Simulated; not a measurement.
# The cluster Sr2S2− (doublet): single points with varied inputs

Aim: run the cluster Sr2S2− (doublet) under a spread of inputs, and see what each costs and gives.

Computed with an electronic-structure code, Gaussian basis. Level: the settings change from run to run.

4 further runs of the same task are left out: 1 that didn't finish, 3 set aside as unsound or not needed. Runs told in other sessions of the task aren't counted.

**1. The molecule**

The structure was relaxed beforehand with PBE0-D4 in a triple-zeta def2 set. Sr takes a core potential in def2 sets; no spin-orbit term is included.

4 atoms, charge -1, spin multiplicity 2.

Atoms are counted from 1 here; the program's logs count them from 0.

Bond lengths: Sr1–S3 2.704 Å, Sr1–S4 2.704 Å, Sr2–S3 2.704 Å, Sr2–S4 2.704 Å. Angles: S3–Sr1–S4 95.2°, S3–Sr2–S4 95.2°, Sr1–S3–Sr2 84.8°, Sr1–S4–Sr2 84.8°.

Geometry (Å):

```
Sr    1.8205    0.1036    0.0438
Sr   -1.8204   -0.1036   -0.0439
S    -0.1182    1.9796    0.2309
S     0.1182   -1.9797   -0.2308
```

**2. rPW86-PBE/def2-mTZVP**

This run has multiplicity 4, D3(BJ) with three-body dispersion.

File in.yaml:

```yaml
crystal:
  periodic: [false, false, false]
  atoms:
    - {symbol: Sr, position_ang: [1.820510, 0.103624, 0.043791]}
    - {symbol: Sr, position_ang: [-1.820445, -0.103583, -0.043888]}
    - {symbol: S, position_ang: [-0.118224, 1.979611, 0.230928]}
    - {symbol: S, position_ang: [0.118159, -1.979652, -0.230830]}
basis:
  gaussian: {orbitals: def2-mTZVP}
total_charge: -1
magnetization: {spin_polarized: true, initial_magnetization: 3}
hamiltonian: {xc: {name: rPW86-PBE}, dispersion: d3bjatm}
scf: {omitted_lower_state_checks: [starts]}
```

On the command line:

```
$ dft run in.yaml --threads 4 --pin off --events-out ev --progress --plain --max-ram 3916MiB
```

Output:

```text
Functional definition: rPW86-PBE
  name "rPW86-PBE"
  cite "Murray, Lee & Langreth, J. Chem. Theory Comput. 5, 2754 (2009) doi:10.1021/ct900365q"
  cite "Perdew, Burke & Ernzerhof, Phys. Rev. Lett. 77, 3865 (1996) doi:10.1103/PhysRevLett.77.3865"
  parent pbe
  exchange = rpw86_x
  correlation = pbe_c
these checks for a lower state are left out or cut short: starts
1078 factors; their error is unknown
mean field evaluation 1: about -23369.3078 eV, gradient 7.4e0 eV
mean field evaluation 2: about -23369.0359 eV, gradient 1.0e1 eV
mean field evaluation 4: about -23367.9622 eV, gradient 1.3e1 eV
mean field evaluation 8: about -23369.7068 eV, gradient 6.4e-2 eV
mean field evaluation 16: about -23369.6831 eV, gradient 7.8e-5 eV
mean field -23369.68312189 eV, -858.8200141893 hartree, gradient 4.8e-6 eV, S^2 3.753829; 0 other end points of the search recorded, 0 dependent functions left out
reference -23369.68321977 eV, -858.8200177865 hartree; 28, 25 occupied and 82, 85 virtual orbitals, 1078 factors
Total energy: -23369.83440959 eV, -858.8255739098 hartree
Checks for a lower state left out: starts
```

Wall time 19 s (4 threads of Arm Neoverse V1, shared host).

⟨S²⟩ 3.754.

**3. r2SCAN0/def2-SVPD**

This run has charge -2, multiplicity 1, relativity set to none, the search for lower states set to off.

File in.yaml:

```yaml
crystal:
  periodic: [false, false, false]
  atoms:
    - {symbol: Sr, position_ang: [1.820510, 0.103624, 0.043791]}
    - {symbol: Sr, position_ang: [-1.820445, -0.103583, -0.043888]}
    - {symbol: S, position_ang: [-0.118224, 1.979611, 0.230928]}
    - {symbol: S, position_ang: [0.118159, -1.979652, -0.230830]}
basis:
  gaussian: {orbitals: def2-SVPD}
total_charge: -2
hamiltonian: {xc: {name: r2SCAN0}, pseudopotentials: {relativity: none}}
scf: {lower_state_search: off}
output: {forces: true}
```

The command is unchanged.

Output, shortened:

```text
Functional definition: r2SCAN0
  name "r2SCAN0"
  cite "Bursch, Neugebauer, Ehlert & Grimme, J. Chem. Phys. 156, 134105 (2022) doi:10.1063/5.0086040"
  cite "Furness, Kaplan, Ning, Perdew & Sun, J. Phys. Chem. Lett. 11, 8208 (2020) doi:10.1021/acs.jpclett.0c02405"
  cite "Furness, Kaplan, Ning, Perdew & Sun, J. Phys. Chem. Lett. 11, 9248 (2020) doi:10.1021/acs.jpclett.0c03077"
  parent r2scan
[...]
1010 factors; integrals over basis functions are off by at most 1.3e-4 eV
[...]
mean field -23337.08620135 eV, -857.6220994543 hartree, gradient 6.8e-6 eV, S^2 0.000000; 0 other end points of the search recorded, 0 dependent functions left out
[...]
reference -23337.08621104 eV, -857.6220998107 hartree; 27, 27 occupied and 79, 79 virtual orbitals, 1010 factors
Total energy: -23337.08621104 eV, -857.6220998107 hartree
Atom 0 at     1.820510     0.103624     0.043791 Å, force     0.575725     0.032410     0.013837 eV/Å
Atom 1 at    -1.820445    -0.103583    -0.043888 Å, force    -0.576450    -0.032835    -0.013871 eV/Å
Atom 2 at    -0.118224     1.979611     0.230928 Å, force    -0.026479     0.447288     0.052156 eV/Å
Atom 3 at     0.118159    -1.979652    -0.230830 Å, force     0.027204    -0.446864    -0.052122 eV/Å
Dipole moment:    -0.000272     0.000012     0.000056 e Å
Checks for a lower state left out: stability, starts, cluster_reference, orbital_swaps, neighbouring_geometries, increment
```

Run time: 3.2 s. Hardware: 4 threads of Arm Neoverse V1, shared host.

Largest force 0.578 eV/Å.

**4. SVWN5/def2-mTZVP**


File in.yaml:

```yaml
crystal:
  periodic: [false, false, false]
  atoms:
    - {symbol: Sr, position_ang: [1.817860, -0.025121, -0.002163]}
    - {symbol: Sr, position_ang: [-2.037023, -0.155402, -0.172153]}
    - {symbol: S, position_ang: [-0.090012, 1.869298, 0.246416]}
    - {symbol: S, position_ang: [0.072678, -2.056068, -0.197599]}
basis:
  gaussian: {orbitals: def2-mTZVP}
total_charge: -1
magnetization: {spin_polarized: true, initial_magnetization: 1}
hamiltonian: {xc: {name: SVWN5}}
scf: {omitted_lower_state_checks: [starts]}
output: {forces: true}
```

The command is unchanged.

Output, shortened:

```text
Functional definition: SVWN5
  name "SVWN5"
  cite "Dirac, Proc. Camb. Phil. Soc. 26, 376 (1930) doi:10.1017/S0305004100016108"
  cite "Slater, Phys. Rev. 81, 385 (1951) doi:10.1103/PhysRev.81.385"
  cite "Vosko, Wilk & Nusair, Can. J. Phys. 58, 1200 (1980) doi:10.1139/p80-159"
[...]
1078 factors; their error is unknown
[...]
mean field -23268.94602216 eV, -855.1179940563 hartree, gradient 2.0e-5 eV, S^2 0.752291; 0 other end points of the search recorded, 0 dependent functions left out
[...]
reference -23268.94605790 eV, -855.1179953699 hartree; 27, 26 occupied and 83, 84 virtual orbitals, 1078 factors
Total energy: -23268.94605790 eV, -855.1179953699 hartree
Atom 0 at     1.817860    -0.025121    -0.002163 Å, force    -0.614930     0.027628     0.043724 eV/Å
Atom 1 at    -2.037023    -0.155402    -0.172153 Å, force     1.286134     0.043795     0.151364 eV/Å
Atom 2 at    -0.090012     1.869298     0.246416 Å, force    -0.292906    -0.553431    -0.156855 eV/Å
Atom 3 at     0.072678    -2.056068    -0.197599 Å, force    -0.378299     0.482007    -0.038234 eV/Å
Dipole moment:     0.486994     0.015903    -0.061832 e Å
Checks for a lower state left out: starts
```

Run time: 1.9 s. Hardware: 4 threads of Arm Neoverse V1, shared host.

Largest force 1.296 eV/Å, ⟨S²⟩ 0.752.

**5. The runs in one table**

```
               level  charge  multiplicity  geometry  functions  energy (eV)   time
rPW86-PBE/def2-mTZVP      -1             4   relaxed        110   -23369.834   19 s
   r2SCAN0/def2-SVPD      -2             1   relaxed        106   -23337.086  3.2 s
    SVWN5/def2-mTZVP      -1             2    shaken        110   -23268.946  1.9 s
```

**6. Results**

```
quantity                       value
    runs                           3
quickest     SVWN5/def2-mTZVP, 1.9 s
 slowest  rPW86-PBE/def2-mTZVP, 19 s
```

What this shows: The runs differ in state or geometry as well as level, so their energies can't be set against each other. rPW86-PBE/def2-mTZVP took 10 times as long as SVWN5/def2-mTZVP. The jobs differ in tasks and options as well as level.

A small anion of this charge may not be bound in the gas phase; the finite basis can hold electrons that would leave.
